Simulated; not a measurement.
## WS₂: computed property card

WS2:
```
WS2
1.0
    3.12713     0.00000     0.00000
   -1.56356     2.70817     0.00000
    0.00000     0.00000    12.15764
W S
2 4
Direct
  0.33333   0.66667   0.25000
  0.66667   0.33333   0.75000
  0.33333   0.66667   0.62152
  0.66667   0.33333   0.37848
  0.66667   0.33333   0.12152
  0.33333   0.66667   0.87848
```

Space group P6_3/mmc (No. 194); conventional cell a = 3.1271 Å, b = 3.1271 Å, c = 12.1576 Å, α = 90.00°, β = 90.00°, γ = 120.00°.

Method: the unnamed program at the LDA level (PAW). The cell and atoms are relaxed at this level. Other levels are named where they apply.

**Cell and energy**

```
Property                                                       Value
-----------------------------------------------------  -------------
Volume per atom                                             17.16 Å³
Density                                                   8.00 g/cm³
Formation energy from the elements (no fitted shifts)  -0.95 eV/atom
```

**Electronic structure**

```
Quantity                                                                                           Value
----------------------------------------  --------------------------------------------------------------
Band gap                                                                              0.83 eV (indirect)
Valence-band maximum                                                                                at Γ
Conduction-band minimum                   on the K–Γ line, 47 % of the way from K (6 equivalent valleys)
Smallest direct gap on the standard path                                                         1.88 eV
Electron effective mass                                           0.42, 0.48, 0.52 mₑ (principal values)
Hole effective mass                                               0.58, 0.58, 0.81 mₑ (principal values)
```

**Mechanics**

```
Quantity                                                                                          Value
--------------------------------------------  ---------------------------------------------------------
Elastic constants (relaxed ions, GPa)         C11 = 262, C12 = 56.2, C13 = 10.5, C33 = 51.3, C44 = 20.3
Mechanical stability                                             stable (all eigenvalues of C positive)
Hill bulk and shear moduli                                                            61.8 and 47.9 GPa
Young's modulus                                                                                 114 GPa
Poisson's ratio                                                                                    0.19
Debye temperature from the elastic constants                                                      312 K
```

**Dielectric response**

```
Item                                                                          Value
--------------------------------------------------------  -------------------------
Electronic dielectric constant ε∞ (DFPT)                  14.1 (xx = yy), 6.78 (zz)
Static dielectric constant ε0 (ions relaxed, cell fixed)  14.2 (xx = yy), 6.82 (zz)
Born charges (a third of the trace)                              W -0.67, S +0.34 e
```

**Phonons**

```
Property                                                                   Value
--------------------------------------------------  ----------------------------
Highest zone-centre frequency (without LO–TO term)                     13.23 THz
Zone-centre stability                                     no imaginary mode at Γ
Dynamical stability on the path                     stable (no imaginary branch)
Zero-point energy                                                  53.0 meV/atom
Vibrational entropy at 300 K                             22.4 J/(K·mol of atoms)
```

Measured values beside these (the calculation is for a static lattice, so differences also hold thermal and zero-point effects unless the basis says static lattice):

| quantity | measured | LDA | basis and source |
|---|---|---|---|
| gap (eV) | 1.35 | 0.83 (no spin–orbit coupling) | bulk 2H; room temperature; as given in Carlos M. O. Bastos, Rafael Besse, Juarez L. F. Da Silva et al., Physical Review Materials (2019), arXiv:1903.08112 |
| a (Å) | 3.153 | 3.127 | room temperature; 300 K; as given in arXiv:1605.07067 |
| c (Å) | 12.323 | 12.158 | room temperature; 300 K; as given in arXiv:1605.07067 |
| C33 (GPa) | 60.0 | 51.3 | temperature not stated; as given in T Björkman, A Gulans, A V Krasheninnikov et al., Journal of Physics Condensed Matter (2012), arXiv:1206.3542 |
| ΔH_f (eV/atom) | -0.90 | -0.95 | room temperature; 298 K; as given in Amanda Wang, Ryan Kingsbury, Matthew McDermott et al., Scientific Reports (2021), doi:10.1038/s41598-021-94550-5 |

Symmetry was held in the LDA relaxation. The run is not spin-polarised. A crystal of weakly bound layers computed without a dispersion correction: the cell and the soft elastic constants depend strongly on that. The references are the lowest solids computed at this level, not always the standard phases. Spin–orbit coupling is left out wherever it is not named.

Potentials: the earlier of the program's two PAW sets. The files were generated under PBE; for other functionals the program regenerates the frozen cores, and for LDA and PBEsol the local potential too.
